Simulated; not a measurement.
Chalcopyrite CuGaS2, treated with PBE+SOC (PAW).

Run with plane-wave cutoff 520 eV, 10×10×10 k mesh, Fermi–Dirac smearing 0.01 eV, PAW data made under PBE.

Cell (measured lattice):

CuGaS2 has the tetragonal space group I-42d (No. 122), the chalcopyrite structure, Pearson symbol tI16. Lattice parameters: a = 5.351 Å, b = 5.351 Å, c = 10.478 Å, α = 90.00°, β = 90.00°, γ = 90.00°. Ga on 4b sees 4 S at 2.313 Å (tetrahedral). Cu on 4a has 4 S at 2.290 Å (tetrahedral). S on 8d is surrounded by 2 Cu at 2.290 Å and 2 Ga at 2.313 Å (tetrahedral). (Neighbours: up to the widest gap in distance over summed covalent radii, below 1.35, at either atom; cation-cation and far metal-metal contacts left out.)
(The calculation used a cell of 8 atoms; values per cell refer to that cell.)

Q: What does this level give for the band gap?

A: 
band gap: 0.73 eV (direct)

Measured, for comparison: band gap 2.5 eV (temperature not stated, no zero-point or thermal correction, direct or pseudo-direct at Γ; as tabulated in Ghosh et al. (2024), arXiv:2401.16805). Computed (rounded) less measured: band gap -1.77 eV.

Note: cell and atoms aren't relaxed at this level (largest force component 0.07 eV/Å, pressure 1.7 GPa).

Computed values are for the static lattice.

Cost on a shared machine: very roughly 14 core-minutes.

The program is a first-principles code.
